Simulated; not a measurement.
# Cr, first-principles data

Cr:
```
CELL_PARAMETERS angstrom
     -1.39416     1.39416     1.39416
      1.39416    -1.39416     1.39416
      1.39416     1.39416    -1.39416
ATOMIC_POSITIONS crystal
  Cr 0.00000 0.00000 0.00000
```

Space group Im-3m (No. 229), bcc (W type); conventional cell a = b = c = 2.7883 Å, α = β = γ = 90.00°.

Method: LDA in a plane-wave PAW code. The cell and atoms are relaxed at this level. Other levels are named where they apply.

### Cell and energy

Volume per atom: 10.84 Å³
Density: 7.97 g/cm³

### Electronic structure

- Electronic character = metallic (no gap)
- Density of states at the Fermi level = 0.65 states/eV per atom (mean over ±0.08 eV)

### Magnetism

- Magnetic order = non-magnetic (starting moments vanished)

Measured values beside these (the calculation is for a static lattice, so differences also hold thermal and zero-point effects unless the basis says static lattice):

| quantity | measured | LDA | basis and source |
|---|---|---|---|
| a (Å) | 2.877 | 2.788 | static lattice; 0 K; corrected for temperature and zero-point phonon effects; as given in H. Levämäki, M. P. J. Punkkinen, K. Kokko et al., Physical Review B (2014), arXiv:1402.3671 |

Symmetry was held in the LDA relaxation. The workflow began spin-polarised and lost its moments. Textbook magnetic order: a spin-density-wave antiferromagnet.

Potentials: the later of the program's two PAW sets.
